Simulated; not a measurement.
With PBE (plane waves, PAW), TiSi₂ in the orthorhombic phase (Fddd; Ti on 8b, Si on 16f) relaxes to a = 4.802 Å, b = 8.264 Å, c = 8.572 Å. Against the elements it lies at -0.56 eV/atom, with no fitted shifts.

Electronic character: metallic (no gap).

An equation-of-state fit gives a bulk modulus of 140 GPa. The elastic constants imply a Debye temperature near 717 K. The highest mode at Γ lies at 426 cm⁻¹. Bader charges are Ti +1.15, Si -0.58 e.

Measured, for comparison: ΔH_f (eV/atom) -0.59 [room temperature; 298 K; as given in Amanda Wang, Ryan Kingsbury, Matthew McDermott et al., Scientific Reports (2021), doi:10.1038/s41598-021-94550-5] against -0.56. The calculation is for a static lattice.

The cell was relaxed with PBE under the symmetry of its start; of distortions, only those at the zone centre were tested. The run is not spin-polarised. As this level gives no gap, shear constants depend on the k-mesh and smearing (Fermi–Dirac, 0.1 eV here). As this level gives no gap, phonon frequencies hold no LO–TO term and depend on the k-mesh and smearing (Fermi–Dirac, 0.1 eV here). The references are the lowest solids computed at this level, not always the standard phases.

Potentials: the later of the program's two PAW sets.
